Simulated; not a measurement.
# HSO (doublet): PBE, BLYP, r2SCAN, B97M-V, PBE0, B3LYP, wB97M-V, B2PLYP over vertical spin and charge gaps, def2-QZVPP, part 2 of 3

Gaussian basis; def2-QZVPP, all electrons in the functionals, frozen cores in the correlation of double hybrids and RPA. The steps go on from the part before.

## 14. B97M-V, charge 0, doublet

Input file in.yaml:

```yaml
crystal:
  periodic: [false, false, false]
  atoms:
    - {symbol: O, position_ang: [0.000000, 0.071488, 1.012963]}
    - {symbol: S, position_ang: [0.000000, -0.073938, -0.475663]}
    - {symbol: H, position_ang: [0.000000, 1.217382, -0.947148]}
basis:
  gaussian: {orbitals: "def2-QZVPP.json"}
magnetization: {spin_polarized: true, initial_magnetization: 1}
hamiltonian: {xc: {name: B97M-V}}
```

Run with:

```
$ dft run in.yaml --threads 1 --pin off --events-out ev --progress --plain --max-ram 2393MiB
```

Log, shortened:

```text
Functional definition: B97M-V
  name "B97M-V"
  cite "Mardirossian & Head-Gordon, J. Chem. Phys. 142, 074111 (2015) doi:10.1063/1.4907719"
  cite "Becke, J. Chem. Phys. 107, 8554 (1997) doi:10.1063/1.475007"
  cite "Vydrov & Van Voorhis, J. Chem. Phys. 133, 244103 (2010) doi:10.1063/1.3521275"
  # Of w^i u^j: cxij and so on, Table III.
[...]
  gx(w, u) = cx00 + cx01*u + cx02*u^2 + (cx10 + cx11*u)*w
[...]
  gos(w, u) = cos00 + cos01*u + cos03*u^3 + cos10*w + cos32*w^3*u^2
[...]
      + integral(e_c_pw_mod_opposite_spin*gos(b97_w_opposite, b97_u_opposite)) + vv10(b, c)
568 factors; their error is unknown
[...]
mean field -12895.47241467 eV, -473.8998703740 hartree, gradient 5.3e-5 eV, S^2 0.755483; 0 other end points of the search recorded, 0 dependent functions left out
reference -12895.47245848 eV, -473.8998719840 hartree; 13, 12 occupied and 144, 145 virtual orbitals, 568 factors
Total energy: -12895.47245848 eV, -473.8998719840 hartree
```

Run time: 9.5 s. Hardware: 1 thread of Arm Neoverse V1, shared host; peak memory 0.27 GiB.

From the report: ⟨S²⟩ of the determinant 0.755 (pure doublet: 0.75).

## 15. B97M-V, charge 0, quartet

in.yaml, as its differences from that of step 14:

```diff
@@ -8,3 +8,3 @@
   gaussian: {orbitals: "def2-QZVPP.json"}
-magnetization: {spin_polarized: true, initial_magnetization: 1}
+magnetization: {spin_polarized: true, initial_magnetization: 3}
 hamiltonian: {xc: {name: B97M-V}}
```

The command is unchanged.

Log, shortened:

```text
Functional definition: B97M-V
  name "B97M-V"
  cite "Mardirossian & Head-Gordon, J. Chem. Phys. 142, 074111 (2015) doi:10.1063/1.4907719"
  cite "Becke, J. Chem. Phys. 107, 8554 (1997) doi:10.1063/1.475007"
  cite "Vydrov & Van Voorhis, J. Chem. Phys. 133, 244103 (2010) doi:10.1063/1.3521275"
  # Of w^i u^j: cxij and so on, Table III.
[...]
  gx(w, u) = cx00 + cx01*u + cx02*u^2 + (cx10 + cx11*u)*w
[...]
  gos(w, u) = cos00 + cos01*u + cos03*u^3 + cos10*w + cos32*w^3*u^2
[...]
      + integral(e_c_pw_mod_opposite_spin*gos(b97_w_opposite, b97_u_opposite)) + vv10(b, c)
568 factors; their error is unknown
[...]
mean field -12890.12803311 eV, -473.7034679743 hartree, gradient 5.5e-5 eV, S^2 3.759425; 3 other end points of the search recorded, 0 dependent functions left out
reference -12890.12808224 eV, -473.7034697798 hartree; 14, 11 occupied and 143, 146 virtual orbitals, 568 factors
Total energy: -12890.12808224 eV, -473.7034697798 hartree
```

It took 18 s on 1 thread of Arm Neoverse V1, shared host; peak memory 0.27 GiB.

From the report: ⟨S²⟩ of the determinant 3.759 (pure quartet: 3.75).

From charge 0, doublet: +123.2 kcal/mol.

## 16. B97M-V, charge 1, singlet

in.yaml, as its differences from that of step 15:

```diff
@@ -8,3 +8,4 @@
   gaussian: {orbitals: "def2-QZVPP.json"}
-magnetization: {spin_polarized: true, initial_magnetization: 3}
+total_charge: 1
+magnetization: {spin_polarized: true, initial_magnetization: 0}
 hamiltonian: {xc: {name: B97M-V}}
```

Launched as before.

Log, shortened:

```text
Functional definition: B97M-V
  name "B97M-V"
  cite "Mardirossian & Head-Gordon, J. Chem. Phys. 142, 074111 (2015) doi:10.1063/1.4907719"
  cite "Becke, J. Chem. Phys. 107, 8554 (1997) doi:10.1063/1.475007"
  cite "Vydrov & Van Voorhis, J. Chem. Phys. 133, 244103 (2010) doi:10.1063/1.3521275"
  # Of w^i u^j: cxij and so on, Table III.
[...]
  gx(w, u) = cx00 + cx01*u + cx02*u^2 + (cx10 + cx11*u)*w
[...]
  gos(w, u) = cos00 + cos01*u + cos03*u^3 + cos10*w + cos32*w^3*u^2
[...]
      + integral(e_c_pw_mod_opposite_spin*gos(b97_w_opposite, b97_u_opposite)) + vv10(b, c)
568 factors; their error is unknown
[...]
mean field -12885.22813308 eV, -473.5233999695 hartree, gradient 1.1e-5 eV, S^2 0.000000; 2 other end points of the search recorded, 0 dependent functions left out
reference -12885.22817432 eV, -473.5234014849 hartree; 12, 12 occupied and 145, 145 virtual orbitals, 568 factors
Total energy: -12885.22817432 eV, -473.5234014849 hartree
```

It took 25 s on 1 thread of Arm Neoverse V1, shared host; peak memory 0.31 GiB.

From the report: ⟨S²⟩ of the determinant 0.000 (pure singlet: 0.00).

From charge 0, doublet: +236.2 kcal/mol.

## 17. B97M-V, charge 1, triplet

in.yaml, as its differences from that of step 16:

```diff
@@ -9,3 +9,3 @@
 total_charge: 1
-magnetization: {spin_polarized: true, initial_magnetization: 0}
+magnetization: {spin_polarized: true, initial_magnetization: 2}
 hamiltonian: {xc: {name: B97M-V}}
```

Launched as before.

Log, shortened:

```text
Functional definition: B97M-V
  name "B97M-V"
  cite "Mardirossian & Head-Gordon, J. Chem. Phys. 142, 074111 (2015) doi:10.1063/1.4907719"
  cite "Becke, J. Chem. Phys. 107, 8554 (1997) doi:10.1063/1.475007"
  cite "Vydrov & Van Voorhis, J. Chem. Phys. 133, 244103 (2010) doi:10.1063/1.3521275"
  # Of w^i u^j: cxij and so on, Table III.
[...]
  gx(w, u) = cx00 + cx01*u + cx02*u^2 + (cx10 + cx11*u)*w
[...]
  gos(w, u) = cos00 + cos01*u + cos03*u^3 + cos10*w + cos32*w^3*u^2
[...]
      + integral(e_c_pw_mod_opposite_spin*gos(b97_w_opposite, b97_u_opposite)) + vv10(b, c)
568 factors; their error is unknown
[...]
mean field -12884.39616829 eV, -473.4928258272 hartree, gradient 2.9e-5 eV, S^2 2.011734; 0 other end points of the search recorded, 0 dependent functions left out
reference -12884.39621068 eV, -473.4928273849 hartree; 13, 11 occupied and 144, 146 virtual orbitals, 568 factors
Total energy: -12884.39621068 eV, -473.4928273849 hartree
```

It took 12 s on 1 thread of Arm Neoverse V1, shared host; peak memory 0.27 GiB.

From the report: ⟨S²⟩ of the determinant 2.012 (pure triplet: 2.00).

From charge 0, doublet: +255.4 kcal/mol.

## 18. PBE0, charge 0, doublet

in.yaml, as its differences from that of step 17:

```diff
@@ -8,4 +8,4 @@
   gaussian: {orbitals: "def2-QZVPP.json"}
-total_charge: 1
-magnetization: {spin_polarized: true, initial_magnetization: 2}
-hamiltonian: {xc: {name: B97M-V}}
+magnetization: {spin_polarized: true, initial_magnetization: 1}
+hamiltonian: {xc: {name: PBE0}}
+output: {orbitals: {seedname: orbitals}}
```

Launched as before.

Log, shortened:

```text
Functional definition: PBE0
  name "PBE0"
  cite "Adamo & Barone, J. Chem. Phys. 110, 6158 (1999) doi:10.1063/1.478522"
  cite "Perdew, Burke & Ernzerhof, Phys. Rev. Lett. 77, 3865 (1996) doi:10.1103/PhysRevLett.77.3865"
  parent pbe
[...]
616 factors; their error is unknown
[...]
mean field -12893.02506674 eV, -473.8099319964 hartree, gradient 2.4e-5 eV, S^2 0.757423; 0 other end points of the search recorded, 0 dependent functions left out
reference -12893.02508935 eV, -473.8099328272 hartree; 13, 12 occupied and 144, 145 virtual orbitals, 616 factors
Total energy: -12893.02508935 eV, -473.8099328272 hartree
```

Run time: 3.3 s. Hardware: 1 thread of Arm Neoverse V1, shared host.

From the report: ⟨S²⟩ of the determinant 0.757 (pure doublet: 0.75).

## 19. PBE0, charge 0, quartet

in.yaml, as its differences from that of step 18:

```diff
@@ -8,3 +8,3 @@
   gaussian: {orbitals: "def2-QZVPP.json"}
-magnetization: {spin_polarized: true, initial_magnetization: 1}
+magnetization: {spin_polarized: true, initial_magnetization: 3}
 hamiltonian: {xc: {name: PBE0}}
```

Same command.

Log, shortened:

```text
Functional definition: PBE0
  name "PBE0"
  cite "Adamo & Barone, J. Chem. Phys. 110, 6158 (1999) doi:10.1063/1.478522"
  cite "Perdew, Burke & Ernzerhof, Phys. Rev. Lett. 77, 3865 (1996) doi:10.1103/PhysRevLett.77.3865"
  parent pbe
[...]
616 factors; their error is unknown
[...]
mean field -12887.75756966 eV, -473.6163550491 hartree, gradient 2.3e-5 eV, S^2 3.760758; 2 other end points of the search recorded, 0 dependent functions left out
reference -12887.75759604 eV, -473.6163560188 hartree; 14, 11 occupied and 143, 146 virtual orbitals, 616 factors
Total energy: -12887.75759604 eV, -473.6163560188 hartree
```

Run time: 6 s. Hardware: 1 thread of Arm Neoverse V1, shared host.

From the report: ⟨S²⟩ of the determinant 3.761 (pure quartet: 3.75).

From charge 0, doublet: +121.5 kcal/mol.

## 20. PBE0, charge 1, singlet

in.yaml, as its differences from that of step 19:

```diff
@@ -8,3 +8,4 @@
   gaussian: {orbitals: "def2-QZVPP.json"}
-magnetization: {spin_polarized: true, initial_magnetization: 3}
+total_charge: 1
+magnetization: {spin_polarized: true, initial_magnetization: 0}
 hamiltonian: {xc: {name: PBE0}}
```

Launched as before.

Log, shortened:

```text
Functional definition: PBE0
  name "PBE0"
  cite "Adamo & Barone, J. Chem. Phys. 110, 6158 (1999) doi:10.1063/1.478522"
  cite "Perdew, Burke & Ernzerhof, Phys. Rev. Lett. 77, 3865 (1996) doi:10.1103/PhysRevLett.77.3865"
  parent pbe
[...]
616 factors; their error is unknown
[...]
mean field -12882.68744170 eV, -473.4300312832 hartree, gradient 7.0e-6 eV, S^2 0.024855; 5 other end points of the search recorded, 0 dependent functions left out
reference -12882.68746287 eV, -473.4300320611 hartree; 12, 12 occupied and 145, 145 virtual orbitals, 616 factors
Total energy: -12882.68746287 eV, -473.4300320611 hartree
```

It took 17 s on 1 thread of Arm Neoverse V1, shared host; peak memory 0.33 GiB.

From the report: ⟨S²⟩ of the determinant 0.025 (pure singlet: 0.00).

From charge 0, doublet: +238.4 kcal/mol.

## 21. PBE0, charge 1, triplet

in.yaml, as its differences from that of step 20:

```diff
@@ -9,3 +9,3 @@
 total_charge: 1
-magnetization: {spin_polarized: true, initial_magnetization: 0}
+magnetization: {spin_polarized: true, initial_magnetization: 2}
 hamiltonian: {xc: {name: PBE0}}
```

The command is unchanged.

Log, shortened:

```text
Functional definition: PBE0
  name "PBE0"
  cite "Adamo & Barone, J. Chem. Phys. 110, 6158 (1999) doi:10.1063/1.478522"
  cite "Perdew, Burke & Ernzerhof, Phys. Rev. Lett. 77, 3865 (1996) doi:10.1103/PhysRevLett.77.3865"
  parent pbe
[...]
616 factors; their error is unknown
[...]
mean field -12881.99053164 eV, -473.4044203109 hartree, gradient 8.7e-6 eV, S^2 2.015333; 0 other end points of the search recorded, 0 dependent functions left out
reference -12881.99055398 eV, -473.4044211318 hartree; 13, 11 occupied and 144, 146 virtual orbitals, 616 factors
Total energy: -12881.99055398 eV, -473.4044211318 hartree
```

Wall time 3.8 s (1 thread of Arm Neoverse V1, shared host).

From the report: ⟨S²⟩ of the determinant 2.015 (pure triplet: 2.00).

From charge 0, doublet: +254.5 kcal/mol.

## 22. B3LYP, charge 0, doublet

Input file in.yaml:

```yaml
crystal:
  periodic: [false, false, false]
  atoms:
    - {symbol: O, position_ang: [0.000000, 0.071488, 1.012963]}
    - {symbol: S, position_ang: [0.000000, -0.073938, -0.475663]}
    - {symbol: H, position_ang: [0.000000, 1.217382, -0.947148]}
basis:
  gaussian: {orbitals: "def2-QZVPP.json"}
magnetization: {spin_polarized: true, initial_magnetization: 1}
hamiltonian: {xc: {name: B3LYP}}
```

Same command.

Log, shortened:

```text
Functional definition: B3LYP
  name "B3LYP"
  cite "Stephens, Devlin, Chabalowski & Frisch, J. Phys. Chem. 98, 11623 (1994) doi:10.1021/j100096a001"
  cite "Becke, Phys. Rev. A 38, 3098 (1988) doi:10.1103/PhysRevA.38.3098"
  cite "Lee, Yang & Parr, Phys. Rev. B 37, 785 (1988) doi:10.1103/PhysRevB.37.785"
  cite "Vosko, Wilk & Nusair, Can. J. Phys. 58, 1200 (1980) doi:10.1139/p80-159"
[...]
591 factors; their error is unknown
[...]
mean field -12899.55259440 eV, -474.0498142133 hartree, gradient 5.0e-5 eV, S^2 0.756029; 0 other end points of the search recorded, 0 dependent functions left out
reference -12899.55278102 eV, -474.0498210715 hartree; 13, 12 occupied and 144, 145 virtual orbitals, 591 factors
Total energy: -12899.55278102 eV, -474.0498210715 hartree
```

It took 3.2 s on 1 thread of Arm Neoverse V1, shared host.

From the report: ⟨S²⟩ of the determinant 0.756 (pure doublet: 0.75).

## 23. B3LYP, charge 0, quartet

in.yaml, as its differences from that of step 22:

```diff
@@ -8,3 +8,3 @@
   gaussian: {orbitals: "def2-QZVPP.json"}
-magnetization: {spin_polarized: true, initial_magnetization: 1}
+magnetization: {spin_polarized: true, initial_magnetization: 3}
 hamiltonian: {xc: {name: B3LYP}}
```

The command is unchanged.

Log, shortened:

```text
Functional definition: B3LYP
  name "B3LYP"
  cite "Stephens, Devlin, Chabalowski & Frisch, J. Phys. Chem. 98, 11623 (1994) doi:10.1021/j100096a001"
  cite "Becke, Phys. Rev. A 38, 3098 (1988) doi:10.1103/PhysRevA.38.3098"
  cite "Lee, Yang & Parr, Phys. Rev. B 37, 785 (1988) doi:10.1103/PhysRevB.37.785"
  cite "Vosko, Wilk & Nusair, Can. J. Phys. 58, 1200 (1980) doi:10.1139/p80-159"
[...]
591 factors; their error is unknown
[...]
mean field -12894.22429751 eV, -473.8540029142 hartree, gradient 1.4e-5 eV, S^2 3.759524; 2 other end points of the search recorded, 0 dependent functions left out
reference -12894.22449301 eV, -473.8540100987 hartree; 14, 11 occupied and 143, 146 virtual orbitals, 591 factors
Total energy: -12894.22449301 eV, -473.8540100987 hartree
```

Wall time 5.5 s (1 thread of Arm Neoverse V1, shared host).

From the report: ⟨S²⟩ of the determinant 3.760 (pure quartet: 3.75).

From charge 0, doublet: +122.9 kcal/mol.

## 24. B3LYP, charge 1, singlet

in.yaml, as its differences from that of step 23:

```diff
@@ -8,3 +8,4 @@
   gaussian: {orbitals: "def2-QZVPP.json"}
-magnetization: {spin_polarized: true, initial_magnetization: 3}
+total_charge: 1
+magnetization: {spin_polarized: true, initial_magnetization: 0}
 hamiltonian: {xc: {name: B3LYP}}
```

The command is unchanged.

Log, shortened:

```text
Functional definition: B3LYP
  name "B3LYP"
  cite "Stephens, Devlin, Chabalowski & Frisch, J. Phys. Chem. 98, 11623 (1994) doi:10.1021/j100096a001"
  cite "Becke, Phys. Rev. A 38, 3098 (1988) doi:10.1103/PhysRevA.38.3098"
  cite "Lee, Yang & Parr, Phys. Rev. B 37, 785 (1988) doi:10.1103/PhysRevB.37.785"
  cite "Vosko, Wilk & Nusair, Can. J. Phys. 58, 1200 (1980) doi:10.1139/p80-159"
[...]
591 factors; their error is unknown
[...]
mean field -12889.24733093 eV, -473.6711027660 hartree, gradient 3.7e-6 eV, S^2 0.000000; 2 other end points of the search recorded, 0 dependent functions left out
reference -12889.24750197 eV, -473.6711090516 hartree; 12, 12 occupied and 145, 145 virtual orbitals, 591 factors
Total energy: -12889.24750197 eV, -473.6711090516 hartree
```

Run time: 9 s. Hardware: 1 thread of Arm Neoverse V1, shared host; peak memory 0.31 GiB.

From the report: ⟨S²⟩ of the determinant 0.000 (pure singlet: 0.00).

From charge 0, doublet: +237.6 kcal/mol.

[end of part 2 of 3]
